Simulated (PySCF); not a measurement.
**C2H3FO (acetyl fluoride): wB97M-V/aug-cc-pVDZ**

What is the energy change on altering one bond length of C2H3FO (acetyl fluoride) at wB97M-V/aug-cc-pVDZ? The job is set up through a Python script.

Program for the calculation: PySCF 2.14.0.

2 further runs of the same task are left out: 2 set aside as unsound or not needed. Runs told in other sessions of the task aren't counted.

### 1 The molecule

The species is C2H3FO (7 atoms), meant as a singlet with charge 0. As SMILES, `CC(=O)F`. The coordinates come from a GFN2-xTB relaxation.

Bond lengths: C1–C2 1.485 Å, C2–O3 1.178 Å, C2–F4 1.369 Å, C1–H5 1.085 Å, C1–H6 1.089 Å, C1–H7 1.089 Å. Angles: C1–C2–O3 130.8°, C1–C2–F4 110.2°, O3–C2–F4 119.0°, C2–C1–H5 110.1°, C2–C1–H6 109.3°, C2–C1–H7 109.1°, H5–C1–H6 110.5°, H5–C1–H7 110.2°, H6–C1–H7 107.7°.

### 2 The energy at wB97M-V/aug-cc-pVDZ

The input, input.py:

```python
# CC(=O)F
from pyscf import gto, dft

mol = gto.Mole()
mol.atom = '''
C        0.487480       0.014070       0.446580
C       -0.696460      -0.034420      -0.448050
O       -1.843570      -0.137060      -0.201820
F       -0.304710       0.066810      -1.755740
H        0.179210      -0.110540       1.479800
H        1.186800      -0.769790       0.161010
H        0.991240       0.970930       0.318210
'''
mol.verbose = 3
mol.basis = 'aug-cc-pvdz'
mol.spin = 0
mol.max_memory = 1860
mol.build()

ks = dft.RKS(mol, xc='wb97m-v')
ks.grids.level = 5
ks.nlcgrids.level = 1
ks.conv_tol = 1e-10
ks.kernel()
if not ks.converged:
    ks = ks.newton().run(ks.mo_coeff, ks.mo_occ)

e_final = ks.e_tot
print('E(%s) = %.9f' % ('WB97M-V', e_final))
```

On the command line:

```bash
$ OMP_NUM_THREADS=1 python input.py
```

The program printed:

```text
converged SCF energy = -253.050929711439
E(WB97M-V) = -253.050929711
```

Run time: 1.9 min. Hardware: 1 thread of Arm Neoverse V1, shared host; peak memory 0.71 GiB.

### 3 The distorted shape

The input, run.py:

```python
from pyscf import gto, dft

mol = gto.M(
    atom='''
C        0.277665       0.249249       0.532259
C       -0.906275       0.200759      -0.362371
O       -2.053385       0.098119      -0.116141
F       -0.514525       0.301989      -1.670061
H       -0.030605       0.124639       1.565479
H        1.186800      -0.769790       0.161010
H        0.781425       1.206109       0.403889
''',
    max_memory=1860,
    basis='aug-cc-pvdz',
    verbose=4,
    charge=0,
)

mf = dft.RKS(mol, xc='wb97m-v')
mf.conv_tol = 1e-10
mf.grids.level = 5
mf.nlcgrids.level = 1
mf.kernel()
if not mf.converged:
    mf = mf.newton().run(mf.mo_coeff, mf.mo_occ)

e_final = mf.e_tot
print('E = %.10f Eh' % e_final)
```

On the command line:

```bash
$ OMP_NUM_THREADS=1 python run.py
```

The program printed:

```text
PySCF version 2.14.0

[INPUT] num. atoms = 7
[INPUT] num. electrons = 32
[INPUT] charge = 0
[INPUT] spin (= nelec alpha-beta = 2S) = 0
[INPUT] symmetry False subgroup None
[INPUT] Mole.unit = angstrom
[INPUT] Symbol           X                Y                Z      unit          X                Y                Z       unit  Magmom
[INPUT]  1 C      0.277665000000   0.249249000000   0.532259000000 AA    0.524710804377   0.471012346822   1.005823737335 Bohr   0.0
[INPUT]  2 C     -0.906275000000   0.200759000000  -0.362371000000 AA   -1.712611543540   0.379379527042  -0.684781945485 Bohr   0.0
[INPUT]  3 O     -2.053385000000   0.098119000000  -0.116141000000 AA   -3.880335278290   0.185418037616  -0.219474681833 Bohr   0.0
[INPUT]  4 F     -0.514525000000   0.301989000000  -1.670061000000 AA   -0.972311334242   0.570676502631  -3.155957901317 Bohr   0.0
[INPUT]  5 H     -0.030605000000   0.124639000000   1.565479000000 AA   -0.057835068042   0.235533574440   2.958326563758 Bohr   0.0
[INPUT]  6 H      1.186800000000  -0.769790000000   0.161010000000 AA    2.242726964634  -1.454692273429   0.304264803316 Bohr   0.0
[INPUT]  7 H      0.781425000000   1.206109000000   0.403889000000 AA    1.476679236888   2.279215686373   0.763239594724 Bohr   0.0

nuclear repulsion = 117.818654909191
number of shells = 47
number of NR pGTOs = 173
number of NR cGTOs = 119
basis = aug-cc-pvdz
ecp = {}

******** <class 'pyscf.dft.rks.RKS'> ********
method = RKS
initial guess = minao
damping factor = 0
level_shift factor = 0
DIIS = <class 'pyscf.scf.diis.CDIIS'>
diis_start_cycle = 1
diis_space = 8
diis_damp = 0
SCF conv_tol = 1e-10
SCF conv_tol_grad = None
SCF max_cycles = 50
direct_scf = True
direct_scf_tol = 1e-13
XC library pyscf.dft.libxc version 7.0.0
    S. Lehtola, C. Steigemann, M. J.T. Oliveira, and M. A.L. Marques.,  SoftwareX 7, 1–5 (2018)
XC functionals = wb97m-v
radial grids:
    Treutler-Ahlrichs [JCP 102, 346 (1995); DOI:10.1063/1.469408] (M4) radial grids

becke partition: Becke, JCP 88, 2547 (1988); DOI:10.1063/1.454033
pruning grids: <function nwchem_prune>
grids dens level: 5
symmetrized grids: False
atomic radii adjust function: <function treutler_atomic_radii_adjust>
** Following is NLC and NLC Grids **
NLC functional = wb97m-v
radial grids:
    Treutler-Ahlrichs [JCP 102, 346 (1995); DOI:10.1063/1.469408] (M4) radial grids

becke partition: Becke, JCP 88, 2547 (1988); DOI:10.1063/1.454033
pruning grids: <function nwchem_prune>
grids dens level: 1
symmetrized grids: False
atomic radii adjust function: <function treutler_atomic_radii_adjust>
small_rho_cutoff = 0
Set gradient conv threshold to 1e-05
Initial guess from minao.
tot grids = 243432
tot grids = 28256
init E= -253.404553722948
  HOMO = -0.375932683200292  LUMO = -0.0243676700198652  gap/eV = 9.56657
cycle= 1 E= -252.851135945461  delta_E= 0.553  |g|= 0.887  |ddm|= 3.19
  HOMO = -0.30697699064992  LUMO = -0.0126474764820834  gap/eV = 8.00911
cycle= 2 E= -252.745106734382  delta_E= 0.106  |g|= 1.24  |ddm|= 1.77
  HOMO = -0.426573783069621  LUMO = 0.00219169864550217  gap/eV = 11.66730
cycle= 3 E= -253.012503107148  delta_E= -0.267  |g|= 0.0966  |ddm|=  1.1
  HOMO = -0.417792578741158  LUMO = 0.00427808897867177  gap/eV = 11.48513
cycle= 4 E= -253.013754952672  delta_E= -0.00125  |g|= 0.0544  |ddm|= 0.0834
  HOMO = -0.422255163503968  LUMO = 0.00547539190261492  gap/eV = 11.63914
cycle= 5 E= -253.014282189697  delta_E= -0.000527  |g|= 0.00889  |ddm|= 0.0448
  HOMO = -0.423594101576128  LUMO = 0.0058224805740501  gap/eV = 11.68502
cycle= 6 E= -253.014310319005  delta_E= -2.81e-05  |g|= 0.00324  |ddm|= 0.0165
  HOMO = -0.423687733030916  LUMO = 0.00581328124986413  gap/eV = 11.68732
cycle= 7 E= -253.014314612174  delta_E= -4.29e-06  |g|= 0.000987  |ddm|= 0.00694
  HOMO = -0.42375987124051  LUMO = 0.00584490474564259  gap/eV = 11.69014
cycle= 8 E= -253.014315174109  delta_E= -5.62e-07  |g|= 0.000227  |ddm|= 0.00227
  HOMO = -0.423826866744675  LUMO = 0.0058412288744778  gap/eV = 11.69186
cycle= 9 E= -253.014315204228  delta_E= -3.01e-08  |g|= 7.4e-05  |ddm|= 0.000524
  HOMO = -0.423813763792483  LUMO = 0.00584304923332457  gap/eV = 11.69156
cycle= 10 E= -253.014315206733  delta_E= -2.5e-09  |g|= 1.54e-05  |ddm|= 0.000153
  HOMO = -0.423818041573242  LUMO = 0.00584324418356008  gap/eV = 11.69168
cycle= 11 E= -253.014315206865  delta_E= -1.32e-10  |g|= 3.48e-06  |ddm|= 4.66e-05
  HOMO = -0.423817411263197  LUMO = 0.00584316982174649  gap/eV = 11.69166
cycle= 12 E= -253.01431520687  delta_E= -5e-12  |g|= 1.53e-06  |ddm|= 9.28e-06
  HOMO = -0.423817680444016  LUMO = 0.00584320361745583  gap/eV = 11.69167
Extra cycle  E= -253.01431520687  delta_E= -1.14e-13  |g|= 1.62e-06  |ddm|= 3.63e-06
converged SCF energy = -253.01431520687
E = -253.0143152069 Eh
```

Wall time 2 min (1 thread of Arm Neoverse V1, shared host); peak memory 0.71 GiB.

### 4 Outcome

Level: wB97M-V/aug-cc-pVDZ.

| quantity | value |
| --- | --- |
| first shape: total energy | -253.05093 Eh |
| first shape: dipole moment | 3.08 D |
| first shape: HOMO energy | -11.54 eV |
| first shape: LUMO energy | 0.28 eV |
| first shape: HOMO–LUMO gap | 11.83 eV |
| distorted shape: total energy | -253.01432 Eh |
| distorted shape: dipole moment | 3.03 D |
| distorted shape: HOMO energy | -11.53 eV |
| distorted shape: LUMO energy | 0.16 eV |
| distorted shape: HOMO–LUMO gap | 11.69 eV |
| energy change with the C1–H6 bond stretched from 1.089 to 1.415 Å | 0.996 eV |

With the C1–H6 bond stretched from 1.089 to 1.415 Å the energy rises by 1.00 eV (96.1 kJ/mol). The first shape isn't relaxed at this level, so the change isn't measured from a minimum.
